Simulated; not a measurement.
# BeH2+ (doublet): PBE, BLYP, r2SCAN, B97M-V, PBE0, B3LYP, wB97M-V, B2PLYP over vertical gaps between states, def2-QZVPP

How well do these functionals follow the top wave-function level for BeH2+ (doublet) over vertical gaps between states?

The runs use an electronic-structure code, Gaussian basis; def2-QZVPP, all electrons in the functionals, frozen cores in the correlation of double hybrids and RPA.

Plan: PBE, BLYP, r2SCAN, B97M-V, PBE0, B3LYP, wB97M-V, B2PLYP, at charge 1, doublet; charge 1, quartet.

### 1 What is computed

The geometry is a PBE0/def2-TZVP stationary point (not a proven minimum).

3 atoms, charge 1, spin multiplicity 2.

Atoms are counted from 1 here; the program's logs count them from 0.

Bond lengths: Be1–H2 1.411 Å, Be1–H3 1.411 Å. Angles: H2–Be1–H3 81.3°.

No dispersion term is added; B97M-V, wB97M-V hold VV10 nonlocal correlation. B3LYP takes the VWN-RPA correlation.

The geometry shown and the zero of energy belong to the point charge 1, doublet. The yardstick, UCCSD(T), and other wave-function levels (R restricted, U unrestricted, valence and pair active spaces) come from earlier runs.

### 2 PBE, charge 1, doublet

The input, in.yaml:

```yaml
crystal:
  periodic: [false, false, false]
  atoms:
    - {symbol: Be, position_ang: [0.000000, -0.195718, 0.000002]}
    - {symbol: H, position_ang: [0.000000, 0.874967, -0.919464]}
    - {symbol: H, position_ang: [0.000000, 0.874985, 0.919447]}
basis:
  gaussian: {orbitals: "def2-QZVPP.json"}
total_charge: 1
magnetization: {spin_polarized: true, initial_magnetization: 1}
hamiltonian: {xc: {name: PBE}}
output: {orbitals: {seedname: orbitals}}
```

Launch:

```console
dft run in.yaml --threads 1 --pin off --events-out ev --progress --plain --max-ram 2393MiB
```

Standard output:

```text
Functional definition: PBE
  name "PBE"
  cite "Perdew, Burke & Ernzerhof, Phys. Rev. Lett. 77, 3865 (1996) doi:10.1103/PhysRevLett.77.3865"
  parent pbe
  parameter kappa = 0.804
  parameter beta = 0.06672455060314922
  exchange = pbe_x(kappa = kappa, mu = beta*pi^2/3)
  correlation = pbe_c(beta = beta)
296 factors; their error is unknown
mean field evaluation 1: about -419.4957 eV, gradient 1.0e1 eV
mean field evaluation 2: about -420.1310 eV, gradient 5.3e0 eV
mean field evaluation 4: about -420.4187 eV, gradient 1.2e-1 eV
mean field evaluation 8: about -420.4158 eV, gradient 8.5e-3 eV
mean field -420.41583735 eV, -15.4499970545 hartree, gradient 3.4e-5 eV, S^2 0.753701; 0 other end points of the search recorded, 0 dependent functions left out
reference -420.41587334 eV, -15.4499983772 hartree; 3, 2 occupied and 93, 94 virtual orbitals, 296 factors
Total energy: -420.41587334 eV, -15.4499983772 hartree
```

It took 0.66 s on 1 thread of Arm Neoverse V2, shared host.

From the report: ⟨S²⟩ of the determinant 0.754 (pure doublet: 0.75).

### 3 PBE, charge 1, quartet

Changes to in.yaml since step 2:

```diff
@@ -9,3 +9,3 @@
 total_charge: 1
-magnetization: {spin_polarized: true, initial_magnetization: 1}
+magnetization: {spin_polarized: true, initial_magnetization: 3}
 hamiltonian: {xc: {name: PBE}}
```

Same command.

Standard output:

```text
Functional definition: PBE
  name "PBE"
  cite "Perdew, Burke & Ernzerhof, Phys. Rev. Lett. 77, 3865 (1996) doi:10.1103/PhysRevLett.77.3865"
  parent pbe
  parameter kappa = 0.804
  parameter beta = 0.06672455060314922
  exchange = pbe_x(kappa = kappa, mu = beta*pi^2/3)
  correlation = pbe_c(beta = beta)
296 factors; their error is unknown
mean field evaluation 1: about -414.8947 eV, gradient 2.3e0 eV
mean field evaluation 2: about -414.9471 eV, gradient 5.4e-1 eV
mean field evaluation 4: about -414.9467 eV, gradient 9.7e-2 eV
mean field evaluation 8: about -414.9467 eV, gradient 7.3e-5 eV
mean field evaluation 16: about -413.9942 eV, gradient 4.4e-6 eV
mean field -414.94669633 eV, -15.2490098290 hartree, gradient 7.4e-5 eV, S^2 3.750002; 4 other end points of the search recorded, 0 dependent functions left out
reference -414.94674303 eV, -15.2490115453 hartree; 4, 1 occupied and 92, 95 virtual orbitals, 296 factors
Total energy: -414.94674303 eV, -15.2490115453 hartree
```

Run time: 1.5 s. Hardware: 1 thread of Arm Neoverse V2, shared host.

From the report: ⟨S²⟩ of the determinant 3.750 (pure quartet: 3.75).

From charge 1, doublet: +126.1 kcal/mol.

### 4 BLYP, charge 1, doublet

Changes to in.yaml since step 3:

```diff
@@ -9,4 +9,3 @@
 total_charge: 1
-magnetization: {spin_polarized: true, initial_magnetization: 3}
-hamiltonian: {xc: {name: PBE}}
-output: {orbitals: {seedname: orbitals}}
+magnetization: {spin_polarized: true, initial_magnetization: 1}
+hamiltonian: {xc: {name: BLYP}}
```

The command is unchanged.

Standard output:

```text
Functional definition: BLYP
  name "BLYP"
  cite "Becke, Phys. Rev. A 38, 3098 (1988) doi:10.1103/PhysRevA.38.3098"
  cite "Lee, Yang & Parr, Phys. Rev. B 37, 785 (1988) doi:10.1103/PhysRevB.37.785"
  parameter beta = 0.0042
  parameter a = 0.04918
  parameter b = 0.132
  parameter c = 0.2533
  parameter d = 0.349
  exchange = b88_x(beta = beta)
  correlation = lyp_c(a = a, b = b, c = c, d = d)
296 factors; their error is unknown
mean field evaluation 1: about -420.2872 eV, gradient 1.1e1 eV
mean field evaluation 2: about -420.8944 eV, gradient 6.3e0 eV
mean field evaluation 4: about -421.3323 eV, gradient 1.4e-1 eV
mean field evaluation 8: about -421.3296 eV, gradient 7.9e-3 eV
mean field -421.32960937 eV, -15.4835775568 hartree, gradient 2.3e-5 eV, S^2 0.754439; 0 other end points of the search recorded, 0 dependent functions left out
reference -421.32985486 eV, -15.4835865785 hartree; 3, 2 occupied and 93, 94 virtual orbitals, 296 factors
Total energy: -421.32985486 eV, -15.4835865785 hartree
```

Run time: 0.81 s. Hardware: 1 thread of Arm Neoverse V2, shared host.

From the report: ⟨S²⟩ of the determinant 0.754 (pure doublet: 0.75).

### 5 BLYP, charge 1, quartet

Changes to in.yaml since step 4:

```diff
@@ -9,3 +9,3 @@
 total_charge: 1
-magnetization: {spin_polarized: true, initial_magnetization: 1}
+magnetization: {spin_polarized: true, initial_magnetization: 3}
 hamiltonian: {xc: {name: BLYP}}
```

Launched as before.

Standard output:

```text
Functional definition: BLYP
  name "BLYP"
  cite "Becke, Phys. Rev. A 38, 3098 (1988) doi:10.1103/PhysRevA.38.3098"
  cite "Lee, Yang & Parr, Phys. Rev. B 37, 785 (1988) doi:10.1103/PhysRevB.37.785"
  parameter beta = 0.0042
  parameter a = 0.04918
  parameter b = 0.132
  parameter c = 0.2533
  parameter d = 0.349
  exchange = b88_x(beta = beta)
  correlation = lyp_c(a = a, b = b, c = c, d = d)
296 factors; their error is unknown
mean field evaluation 1: about -415.4453 eV, gradient 2.5e0 eV
mean field evaluation 2: about -415.5067 eV, gradient 6.1e-1 eV
mean field evaluation 4: about -415.5069 eV, gradient 1.0e-1 eV
mean field evaluation 8: about -415.5070 eV, gradient 8.9e-5 eV
mean field evaluation 16: about -414.4927 eV, gradient 3.8e-6 eV
mean field -415.50699247 eV, -15.2696003324 hartree, gradient 8.9e-5 eV, S^2 3.750006; 4 other end points of the search recorded, 0 dependent functions left out
reference -415.50729598 eV, -15.2696114861 hartree; 4, 1 occupied and 92, 95 virtual orbitals, 296 factors
Total energy: -415.50729598 eV, -15.2696114861 hartree
```

Run time: 1.8 s. Hardware: 1 thread of Arm Neoverse V2, shared host.

From the report: ⟨S²⟩ of the determinant 3.750 (pure quartet: 3.75).

From charge 1, doublet: +134.3 kcal/mol.

### 6 r2SCAN, charge 1, doublet

Changes to in.yaml since step 5:

```diff
@@ -9,3 +9,3 @@
 total_charge: 1
-magnetization: {spin_polarized: true, initial_magnetization: 3}
-hamiltonian: {xc: {name: BLYP}}
+magnetization: {spin_polarized: true, initial_magnetization: 1}
+hamiltonian: {xc: {name: r2SCAN}}
```

Same command.

Standard output:

```text
Functional definition: r2SCAN
  name "r2SCAN"
  cite "Furness, Kaplan, Ning, Perdew & Sun, J. Phys. Chem. Lett. 11, 8208 (2020) doi:10.1021/acs.jpclett.0c02405"
  cite "Furness, Kaplan, Ning, Perdew & Sun, J. Phys. Chem. Lett. 11, 9248 (2020) doi:10.1021/acs.jpclett.0c03077"
  parent r2scan
  parameter k0 = 0.174
  parameter k1 = 0.065
  parameter a1 = 4.9479
  exchange = r2scan_x(k0 = k0, k1 = k1, a1 = a1)
  correlation = r2scan_c
296 factors; their error is unknown
mean field evaluation 1: about -420.5225 eV, gradient 9.3e0 eV
mean field evaluation 2: about -421.1186 eV, gradient 3.1e0 eV
mean field evaluation 4: about -421.1952 eV, gradient 1.0e-1 eV
mean field evaluation 8: about -421.1930 eV, gradient 1.1e-2 eV
mean field evaluation 16: about -421.1930 eV, gradient 1.4e-5 eV
mean field -421.19296748 eV, -15.4785560601 hartree, gradient 1.4e-5 eV, S^2 0.758735; 0 other end points of the search recorded, 0 dependent functions left out
reference -421.19298048 eV, -15.4785565379 hartree; 3, 2 occupied and 93, 94 virtual orbitals, 296 factors
Total energy: -421.19298048 eV, -15.4785565379 hartree
```

It took 1.3 s on 1 thread of Arm Neoverse V2, shared host.

From the report: ⟨S²⟩ of the determinant 0.759 (pure doublet: 0.75).

### 7 r2SCAN, charge 1, quartet

Changes to in.yaml since step 6:

```diff
@@ -9,3 +9,3 @@
 total_charge: 1
-magnetization: {spin_polarized: true, initial_magnetization: 1}
+magnetization: {spin_polarized: true, initial_magnetization: 3}
 hamiltonian: {xc: {name: r2SCAN}}
```

Launched as before.

Standard output:

```text
Functional definition: r2SCAN
  name "r2SCAN"
  cite "Furness, Kaplan, Ning, Perdew & Sun, J. Phys. Chem. Lett. 11, 8208 (2020) doi:10.1021/acs.jpclett.0c02405"
  cite "Furness, Kaplan, Ning, Perdew & Sun, J. Phys. Chem. Lett. 11, 9248 (2020) doi:10.1021/acs.jpclett.0c03077"
  parent r2scan
  parameter k0 = 0.174
  parameter k1 = 0.065
  parameter a1 = 4.9479
  exchange = r2scan_x(k0 = k0, k1 = k1, a1 = a1)
  correlation = r2scan_c
296 factors; their error is unknown
mean field evaluation 1: about -415.7600 eV, gradient 2.3e0 eV
mean field evaluation 2: about -415.8062 eV, gradient 4.2e-1 eV
mean field evaluation 4: about -415.8056 eV, gradient 1.0e-1 eV
mean field evaluation 8: about -415.8056 eV, gradient 1.8e-4 eV
mean field evaluation 16: about -414.7824 eV, gradient 5.7e-3 eV
mean field -415.80564933 eV, -15.2805757697 hartree, gradient 3.1e-5 eV, S^2 3.750014; 4 other end points of the search recorded, 0 dependent functions left out
reference -415.80566543 eV, -15.2805763612 hartree; 4, 1 occupied and 92, 95 virtual orbitals, 296 factors
Total energy: -415.80566543 eV, -15.2805763612 hartree
```

It took 2.3 s on 1 thread of Arm Neoverse V2, shared host.

From the report: ⟨S²⟩ of the determinant 3.750 (pure quartet: 3.75).

From charge 1, doublet: +124.2 kcal/mol.

### 8 B97M-V, charge 1, doublet

Changes to in.yaml since step 7:

```diff
@@ -9,3 +9,3 @@
 total_charge: 1
-magnetization: {spin_polarized: true, initial_magnetization: 3}
-hamiltonian: {xc: {name: r2SCAN}}
+magnetization: {spin_polarized: true, initial_magnetization: 1}
+hamiltonian: {xc: {name: B97M-V}}
```

Launched as before.

Standard output:

```text
Functional definition: B97M-V
  name "B97M-V"
  cite "Mardirossian & Head-Gordon, J. Chem. Phys. 142, 074111 (2015) doi:10.1063/1.4907719"
  cite "Becke, J. Chem. Phys. 107, 8554 (1997) doi:10.1063/1.475007"
  cite "Vydrov & Van Voorhis, J. Chem. Phys. 133, 244103 (2010) doi:10.1063/1.3521275"
  # Of w^i u^j: cxij and so on, Table III.
  parameter cx00 = 1.000
  parameter cx01 = 1.308
  parameter cx02 = 1.901
  parameter cx10 = 0.416
  parameter cx11 = 3.070
  parameter css00 = 1.000
  parameter css02 = -1.855
  parameter css10 = -5.668
  parameter css32 = -20.497
  parameter css42 = -20.364
  parameter cos00 = 1.000
  parameter cos01 = 1.573
  parameter cos03 = -6.298
  parameter cos10 = 2.535
  parameter cos32 = -6.427
  parameter b = 6.0
  parameter c = 0.01
  gx(w, u) = cx00 + cx01*u + cx02*u^2 + (cx10 + cx11*u)*w
  gss(w, u) = css00 + css02*u^2 + css10*w + (css32*w^3 + css42*w^4)*u^2
  gos(w, u) = cos00 + cos01*u + cos03*u^3 + cos10*w + cos32*w^3*u^2
  exchange = spin_sum(e_x_unif_s*gx(b97_w, b97_u_x))
  correlation = spin_sum(e_c_pw_mod_same_spin*gss(b97_w, b97_u_same))
      + integral(e_c_pw_mod_opposite_spin*gos(b97_w_opposite, b97_u_opposite)) + vv10(b, c)
296 factors; their error is unknown
mean field evaluation 1: about -421.3527 eV, gradient 1.1e1 eV
mean field evaluation 2: about -421.9001 eV, gradient 4.2e0 eV
mean field evaluation 4: about -422.0334 eV, gradient 1.8e-1 eV
mean field evaluation 8: about -422.0314 eV, gradient 5.1e-3 eV
mean field evaluation 16: about -422.0314 eV, gradient 6.3e-5 eV
mean field -422.03144841 eV, -15.5093696661 hartree, gradient 6.3e-5 eV, S^2 0.754531; 0 other end points of the search recorded, 0 dependent functions left out
reference -422.03149959 eV, -15.5093715468 hartree; 3, 2 occupied and 93, 94 virtual orbitals, 296 factors
Total energy: -422.03149959 eV, -15.5093715468 hartree
```

Wall time 2.8 s (1 thread of Arm Neoverse V2, shared host).

From the report: ⟨S²⟩ of the determinant 0.755 (pure doublet: 0.75).

### 9 B97M-V, charge 1, quartet

Changes to in.yaml since step 8:

```diff
@@ -9,3 +9,3 @@
 total_charge: 1
-magnetization: {spin_polarized: true, initial_magnetization: 1}
+magnetization: {spin_polarized: true, initial_magnetization: 3}
 hamiltonian: {xc: {name: B97M-V}}
```

Launched as before.

Standard output:

```text
Functional definition: B97M-V
  name "B97M-V"
  cite "Mardirossian & Head-Gordon, J. Chem. Phys. 142, 074111 (2015) doi:10.1063/1.4907719"
  cite "Becke, J. Chem. Phys. 107, 8554 (1997) doi:10.1063/1.475007"
  cite "Vydrov & Van Voorhis, J. Chem. Phys. 133, 244103 (2010) doi:10.1063/1.3521275"
  # Of w^i u^j: cxij and so on, Table III.
  parameter cx00 = 1.000
  parameter cx01 = 1.308
  parameter cx02 = 1.901
  parameter cx10 = 0.416
  parameter cx11 = 3.070
  parameter css00 = 1.000
  parameter css02 = -1.855
  parameter css10 = -5.668
  parameter css32 = -20.497
  parameter css42 = -20.364
  parameter cos00 = 1.000
  parameter cos01 = 1.573
  parameter cos03 = -6.298
  parameter cos10 = 2.535
  parameter cos32 = -6.427
  parameter b = 6.0
  parameter c = 0.01
  gx(w, u) = cx00 + cx01*u + cx02*u^2 + (cx10 + cx11*u)*w
  gss(w, u) = css00 + css02*u^2 + css10*w + (css32*w^3 + css42*w^4)*u^2
  gos(w, u) = cos00 + cos01*u + cos03*u^3 + cos10*w + cos32*w^3*u^2
  exchange = spin_sum(e_x_unif_s*gx(b97_w, b97_u_x))
  correlation = spin_sum(e_c_pw_mod_same_spin*gss(b97_w, b97_u_same))
      + integral(e_c_pw_mod_opposite_spin*gos(b97_w_opposite, b97_u_opposite)) + vv10(b, c)
296 factors; their error is unknown
mean field evaluation 1: about -415.8757 eV, gradient 6.3e0 eV
mean field evaluation 2: about -416.1442 eV, gradient 1.8e0 eV
mean field evaluation 4: about -416.1705 eV, gradient 6.1e-2 eV
mean field evaluation 8: about -416.1687 eV, gradient 1.5e-3 eV
mean field evaluation 16: about -415.1664 eV, gradient 2.1e-4 eV
mean field -416.16870649 eV, -15.2939178743 hartree, gradient 1.4e-5 eV, S^2 3.750040; 4 other end points of the search recorded, 0 dependent functions left out
reference -416.16877352 eV, -15.2939203375 hartree; 4, 1 occupied and 92, 95 virtual orbitals, 296 factors
Total energy: -416.16877352 eV, -15.2939203375 hartree
```

It took 3.9 s on 1 thread of Arm Neoverse V2, shared host.

From the report: ⟨S²⟩ of the determinant 3.750 (pure quartet: 3.75).

From charge 1, doublet: +135.2 kcal/mol.

### 10 PBE0, charge 1, doublet

Changes to in.yaml since step 9:

```diff
@@ -9,3 +9,4 @@
 total_charge: 1
-magnetization: {spin_polarized: true, initial_magnetization: 3}
-hamiltonian: {xc: {name: B97M-V}}
+magnetization: {spin_polarized: true, initial_magnetization: 1}
+hamiltonian: {xc: {name: PBE0}}
+output: {orbitals: {seedname: orbitals}}
```

Launched as before.

Standard output:

```text
Functional definition: PBE0
  name "PBE0"
  cite "Adamo & Barone, J. Chem. Phys. 110, 6158 (1999) doi:10.1063/1.478522"
  cite "Perdew, Burke & Ernzerhof, Phys. Rev. Lett. 77, 3865 (1996) doi:10.1103/PhysRevLett.77.3865"
  parent pbe
  parameter a = 0.25
  parameter kappa = 0.804
  parameter beta = 0.06672455060314922
  exchange = (1 - a)*pbe_x(kappa = kappa, mu = beta*pi^2/3) + a*exact_x
  correlation = pbe_c(beta = beta)
296 factors; their error is unknown
mean field evaluation 1: about -420.1141 eV, gradient 8.3e0 eV
mean field evaluation 2: about -420.5689 eV, gradient 1.9e0 eV
mean field evaluation 4: about -420.5988 eV, gradient 5.6e-2 eV
mean field evaluation 8: about -420.5968 eV, gradient 2.8e-3 eV
mean field -420.59683481 eV, -15.4566485885 hartree, gradient 1.2e-5 eV, S^2 0.756662; 0 other end points of the search recorded, 0 dependent functions left out
reference -420.59686097 eV, -15.4566495500 hartree; 3, 2 occupied and 93, 94 virtual orbitals, 296 factors
Total energy: -420.59686097 eV, -15.4566495500 hartree
```

Run time: 0.69 s. Hardware: 1 thread of Arm Neoverse V2, shared host.

From the report: ⟨S²⟩ of the determinant 0.757 (pure doublet: 0.75).

### 11 PBE0, charge 1, quartet

Changes to in.yaml since step 10:

```diff
@@ -9,3 +9,3 @@
 total_charge: 1
-magnetization: {spin_polarized: true, initial_magnetization: 1}
+magnetization: {spin_polarized: true, initial_magnetization: 3}
 hamiltonian: {xc: {name: PBE0}}
```

The command is unchanged.

Standard output:

```text
Functional definition: PBE0
  name "PBE0"
  cite "Adamo & Barone, J. Chem. Phys. 110, 6158 (1999) doi:10.1063/1.478522"
  cite "Perdew, Burke & Ernzerhof, Phys. Rev. Lett. 77, 3865 (1996) doi:10.1103/PhysRevLett.77.3865"
  parent pbe
  parameter a = 0.25
  parameter kappa = 0.804
  parameter beta = 0.06672455060314922
  exchange = (1 - a)*pbe_x(kappa = kappa, mu = beta*pi^2/3) + a*exact_x
  correlation = pbe_c(beta = beta)
296 factors; their error is unknown
mean field evaluation 1: about -415.1490 eV, gradient 2.4e0 eV
mean field evaluation 2: about -415.2145 eV, gradient 4.0e-1 eV
mean field evaluation 4: about -415.2163 eV, gradient 7.0e-2 eV
mean field evaluation 8: about -415.2163 eV, gradient 2.1e-4 eV
mean field -415.21632420 eV, -15.2589184706 hartree, gradient 1.5e-5 eV, S^2 3.750002; 1 other end points of the search recorded, 0 dependent functions left out
reference -415.21635888 eV, -15.2589197449 hartree; 4, 1 occupied and 92, 95 virtual orbitals, 296 factors
Total energy: -415.21635888 eV, -15.2589197449 hartree
```

Run time: 0.81 s. Hardware: 1 thread of Arm Neoverse V2, shared host.

From the report: ⟨S²⟩ of the determinant 3.750 (pure quartet: 3.75).

From charge 1, doublet: +124.1 kcal/mol.

### 12 B3LYP, charge 1, doublet

Changes to in.yaml since step 11:

```diff
@@ -9,4 +9,3 @@
 total_charge: 1
-magnetization: {spin_polarized: true, initial_magnetization: 3}
-hamiltonian: {xc: {name: PBE0}}
-output: {orbitals: {seedname: orbitals}}
+magnetization: {spin_polarized: true, initial_magnetization: 1}
+hamiltonian: {xc: {name: B3LYP}}
```

Same command.

Standard output:

```text
Functional definition: B3LYP
  name "B3LYP"
  cite "Stephens, Devlin, Chabalowski & Frisch, J. Phys. Chem. 98, 11623 (1994) doi:10.1021/j100096a001"
  cite "Becke, Phys. Rev. A 38, 3098 (1988) doi:10.1103/PhysRevA.38.3098"
  cite "Lee, Yang & Parr, Phys. Rev. B 37, 785 (1988) doi:10.1103/PhysRevB.37.785"
  cite "Vosko, Wilk & Nusair, Can. J. Phys. 58, 1200 (1980) doi:10.1139/p80-159"
  parameter a0 = 0.2
  parameter ax = 0.72
  parameter ac = 0.81
  exchange = (1 - a0 - ax)*slater_x + ax*b88_x + a0*exact_x
  correlation = (1 - ac)*vwn_rpa_c + ac*lyp_c
296 factors; their error is unknown
mean field evaluation 1: about -421.1502 eV, gradient 9.0e0 eV
mean field evaluation 2: about -421.6988 eV, gradient 2.7e0 eV
mean field evaluation 4: about -421.7633 eV, gradient 5.5e-2 eV
mean field evaluation 8: about -421.7613 eV, gradient 2.2e-3 eV
mean field -421.76126674 eV, -15.4994406727 hartree, gradient 6.5e-6 eV, S^2 0.756458; 0 other end points of the search recorded, 0 dependent functions left out
reference -421.76144736 eV, -15.4994473104 hartree; 3, 2 occupied and 93, 94 virtual orbitals, 296 factors
Total energy: -421.76144736 eV, -15.4994473104 hartree
```

It took 0.84 s on 1 thread of Arm Neoverse V2, shared host.

From the report: ⟨S²⟩ of the determinant 0.756 (pure doublet: 0.75).

### 13 B3LYP, charge 1, quartet

Changes to in.yaml since step 12:

```diff
@@ -9,3 +9,3 @@
 total_charge: 1
-magnetization: {spin_polarized: true, initial_magnetization: 1}
+magnetization: {spin_polarized: true, initial_magnetization: 3}
 hamiltonian: {xc: {name: B3LYP}}
```

Same command.

Standard output:

```text
Functional definition: B3LYP
  name "B3LYP"
  cite "Stephens, Devlin, Chabalowski & Frisch, J. Phys. Chem. 98, 11623 (1994) doi:10.1021/j100096a001"
  cite "Becke, Phys. Rev. A 38, 3098 (1988) doi:10.1103/PhysRevA.38.3098"
  cite "Lee, Yang & Parr, Phys. Rev. B 37, 785 (1988) doi:10.1103/PhysRevB.37.785"
  cite "Vosko, Wilk & Nusair, Can. J. Phys. 58, 1200 (1980) doi:10.1139/p80-159"
  parameter a0 = 0.2
  parameter ax = 0.72
  parameter ac = 0.81
  exchange = (1 - a0 - ax)*slater_x + ax*b88_x + a0*exact_x
  correlation = (1 - ac)*vwn_rpa_c + ac*lyp_c
296 factors; their error is unknown
mean field evaluation 1: about -415.9598 eV, gradient 2.1e0 eV
mean field evaluation 2: about -416.0106 eV, gradient 3.5e-1 eV
mean field evaluation 4: about -416.0112 eV, gradient 7.2e-2 eV
mean field evaluation 8: about -416.0113 eV, gradient 1.9e-4 eV
mean field -416.01128348 eV, -15.2881326854 hartree, gradient 1.3e-5 eV, S^2 3.750006; 1 other end points of the search recorded, 0 dependent functions left out
reference -416.01150912 eV, -15.2881409774 hartree; 4, 1 occupied and 92, 95 virtual orbitals, 296 factors
Total energy: -416.01150912 eV, -15.2881409774 hartree
```

It took 0.81 s on 1 thread of Arm Neoverse V2, shared host.

From the report: ⟨S²⟩ of the determinant 3.750 (pure quartet: 3.75).

From charge 1, doublet: +132.6 kcal/mol.

(Part 1 of 2 ends here.)
